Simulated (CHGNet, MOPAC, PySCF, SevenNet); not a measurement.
## Lattice parameter a of rock-salt SnTe (cubic form, which distorts at low temperature): levels of theory against measurement

Reference value: 6.316 Å (measured, room temperature, not corrected to a static lattice; as tabulated in Maiti et al. (2022), arXiv:2109.01420).

```csv
level (code),value (Å)
MNDO semi-empirical Hartree-Fock (MOPAC),5.304
CHGNet-r²SCAN,6.361
SevenNet-0,6.409
SevenNet-l3i5,6.412
PBE (PySCF),…
```

Question: Some entries are withheld; supply them.

Answer: 
- PBE (PySCF), value (Å): 6.426 ± 0.02

Differences against the reference: MNDO semi-empirical Hartree-Fock (MOPAC) -16.0 %, CHGNet-r²SCAN +0.71 %, SevenNet-0 +1.47 %, SevenNet-l3i5 +1.52 %, PBE +1.74 %.

The reference is not for a static lattice or low temperature, so close values are not ranked against it. Off by more than 1.25 %, or 1.75 % on the side where a correction would as a rule narrow the miss (bounds picked here): MNDO semi-empirical Hartree-Fock (MOPAC) (-16.0 %), PBE (+1.74 %), SevenNet-l3i5 (+1.52 %), SevenNet-0 (+1.47 %).

The reference isn't brought to a static lattice, while the calculations are for one, so the differences are not the levels' errors alone. A static lattice is as a rule a little smaller than the measured one.  A ± on a computed value is a rough bar: the spread of its extrapolation, a floor set from checks against published values, or a statistical error. MNDO semi-empirical Hartree-Fock (MOPAC): the cell moved over 20 % in volume from its start. MNDO semi-empirical Hartree-Fock (MOPAC): the method was fitted mainly to molecules. MNDO semi-empirical Hartree-Fock (MOPAC): the run uses a supercell at the zone centre in place of a k mesh. PBE: symmetry holds this phase in the static calculation, where it need not be a minimum.

Machine-learned potentials (CHGNet-r²SCAN, SevenNet-0, SevenNet-l3i5) are trained on DFT data: a solid inside that data is no test of them.

Differences are worked out from the printed values.
